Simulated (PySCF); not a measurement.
# PBE0/STO-3G run of HNC (hydrogen isocyanide)

What is the energy change on altering one bond length of HNC (hydrogen isocyanide) at PBE0/STO-3G? 

The results are computed with PySCF 2.14.0.

18 further runs of the same task are left out: 7 that didn't finish, 11 set aside as unsound or not needed.

**1. The molecule**

HNC has 3 atoms, charge 0, and is taken as a singlet. As SMILES, `[C-]#[NH+]`. Geometry: relaxed at GFN2-xTB.

Bond lengths: C1–N2 1.158 Å, N2–H3 0.998 Å. Angles: C1–N2–H3 180.0°.

**2. The energy at PBE0/STO-3G**

Input file input.py:

```python
from pyscf import gto, dft

molecule = gto.M(
    atom='C -0.621730 0.881050 -0.240870; N 0.030280 -0.042450 0.011770; H 0.591450 -0.838600 0.229100',
    verbose=4,
    basis='sto-3g',
    max_memory=1860,
    spin=0,
)

mf = dft.RKS(molecule)
mf.xc = 'pbe0'
mf.grids.level = 5
mf.conv_tol = 1e-10
mf.kernel()
if not mf.converged:
    mf = mf.newton().run(mf.mo_coeff, mf.mo_occ)

e_final = mf.e_tot
print('E = %.10f Eh' % e_final)
```

Command:

```console
OMP_NUM_THREADS=1 python input.py
```

The program printed:

```text
PySCF version 2.14.0

[INPUT] num. atoms = 3
[INPUT] num. electrons = 14
[INPUT] charge = 0
[INPUT] spin (= nelec alpha-beta = 2S) = 0
[INPUT] symmetry False subgroup None
[INPUT] Mole.unit = angstrom
[INPUT] Symbol           X                Y                Z      unit          X                Y                Z       unit  Magmom
[INPUT]  1 C     -0.621730000000   0.881050000000  -0.240870000000 AA   -1.174899423426   1.664943202048  -0.455178331624 Bohr   0.0
[INPUT]  2 N      0.030280000000  -0.042450000000   0.011770000000 AA    0.057220907052  -0.080218873988   0.022242076486 Bohr   0.0
[INPUT]  3 H      0.591450000000  -0.838600000000   0.229100000000 AA    1.117678516374  -1.584724328060   0.432936255138 Bohr   0.0

nuclear repulsion = 24.3710962305918
number of shells = 7
number of NR pGTOs = 33
number of NR cGTOs = 11
basis = sto-3g
ecp = {}

******** <class 'pyscf.dft.rks.RKS'> ********
method = RKS
initial guess = minao
damping factor = 0
level_shift factor = 0
DIIS = <class 'pyscf.scf.diis.CDIIS'>
diis_start_cycle = 1
diis_space = 8
diis_damp = 0
SCF conv_tol = 1e-10
SCF conv_tol_grad = None
SCF max_cycles = 50
direct_scf = True
direct_scf_tol = 1e-13
XC library pyscf.dft.libxc version 7.0.0
    S. Lehtola, C. Steigemann, M. J.T. Oliveira, and M. A.L. Marques.,  SoftwareX 7, 1–5 (2018)
XC functionals = pbe0
radial grids:
    Treutler-Ahlrichs [JCP 102, 346 (1995); DOI:10.1063/1.469408] (M4) radial grids

becke partition: Becke, JCP 88, 2547 (1988); DOI:10.1063/1.454033
pruning grids: <function nwchem_prune>
grids dens level: 5
symmetrized grids: False
atomic radii adjust function: <function treutler_atomic_radii_adjust>
small_rho_cutoff = 0
Set gradient conv threshold to 1e-05
Initial guess from minao.
tot grids = 108632
init E= -92.3161879157964
  HOMO = -0.282087123166635  LUMO = 0.0775315579351135  gap/eV = 9.78572
cycle= 1 E= -92.0570646158872  delta_E= 0.259  |g|= 0.115  |ddm|= 2.42
  HOMO = -0.214767628416825  LUMO = 0.176247173319803  gap/eV = 10.64005
cycle= 2 E= -92.0622281370458  delta_E= -0.00516  |g|= 0.0251  |ddm|= 0.262
  HOMO = -0.232559161034981  LUMO = 0.158589812377447  gap/eV = 10.64371
cycle= 3 E= -92.0624947286203  delta_E= -0.000267  |g|= 0.0019  |ddm|= 0.0479
  HOMO = -0.232697949956811  LUMO = 0.159063857542442  gap/eV = 10.66038
cycle= 4 E= -92.0624937647203  delta_E= 9.64e-07  |g|= 0.00268  |ddm|= 0.00461
  HOMO = -0.232396834992954  LUMO = 0.159164458173402  gap/eV = 10.65493
cycle= 5 E= -92.0624956837363  delta_E= -1.92e-06  |g|= 0.000123  |ddm|= 0.00275
  HOMO = -0.23239928233399  LUMO = 0.159163892177673  gap/eV = 10.65498
cycle= 6 E= -92.0624956876748  delta_E= -3.94e-09  |g|= 6.42e-06  |ddm|= 0.000164
  HOMO = -0.232399141123232  LUMO = 0.159164176149544  gap/eV = 10.65498
cycle= 7 E= -92.0624956876851  delta_E= -1.03e-11  |g|= 3.78e-07  |ddm|= 1.02e-05
  HOMO = -0.232399247179207  LUMO = 0.159164155403827  gap/eV = 10.65498
Extra cycle  E= -92.0624956876851  delta_E= -2.84e-14  |g|= 7.15e-07  |ddm|= 1.08e-06
converged SCF energy = -92.0624956876851
E = -92.0624956877 Eh
```

Wall time 1.3 s (1 thread of Arm Neoverse V1, shared host); peak memory 0.15 GiB.

**3. The distorted shape, same level**

Input file geometry.xyz:

```xyz
3
CHN
C     -1.143312     1.619813    -0.442972
N      0.030280    -0.042450     0.011770
H      0.591450    -0.838600     0.229100
```

Input file run.py:

```python
from pyscf import gto, dft

mol = gto.M(
    atom='geometry.xyz',
    verbose=3,
    basis='sto-3g',
    spin=0,
    max_memory=1860,
)

mf = dft.RKS(mol)
mf.xc = 'pbe0'
mf.grids.level = 5
mf.conv_tol = 1e-10
mf.kernel()
if not mf.converged:
    mf = mf.newton().run(mf.mo_coeff, mf.mo_occ)

e_tot = mf.e_tot
print('E(%s) = %.9f' % ('PBE0', e_tot))
```

Command:

```console
OMP_NUM_THREADS=1 python run.py
```

The program printed:

```text
converged SCF energy = -91.6699707984775
E(PBE0) = -91.669970798
```

Wall time 2.1 s (1 thread of Arm Neoverse V1, shared host); peak memory 0.15 GiB.

**4. What came out**

Level: PBE0/STO-3G.

```
                                                         quantity         value
                                        first shape: total energy  -92.06250 Eh
                                       first shape: dipole moment        2.69 D
                                         first shape: HOMO energy      -6.32 eV
                                         first shape: LUMO energy       4.33 eV
                                       first shape: HOMO–LUMO gap      10.65 eV
                                    distorted shape: total energy  -91.66997 Eh
                                   distorted shape: dipole moment        0.24 D
                                     distorted shape: HOMO energy      -3.21 eV
                                     distorted shape: LUMO energy      -0.09 eV
                                   distorted shape: HOMO–LUMO gap       3.12 eV
energy change with the C1–N2 bond stretched from 1.158 to 2.085 Å     10.681 eV
```

In words: With the C1–N2 bond stretched from 1.158 to 2.085 Å the energy rises by 10.68 eV (1031 kJ/mol). The first shape isn't relaxed at this level, so the change isn't measured from a minimum. A restricted reference can't describe the breaking bond well at this length. The minimal basis adds a large error of its own. Mulliken charges (distorted shape) run from -0.32 on N2 to +0.18 on H3; they depend strongly on the basis.
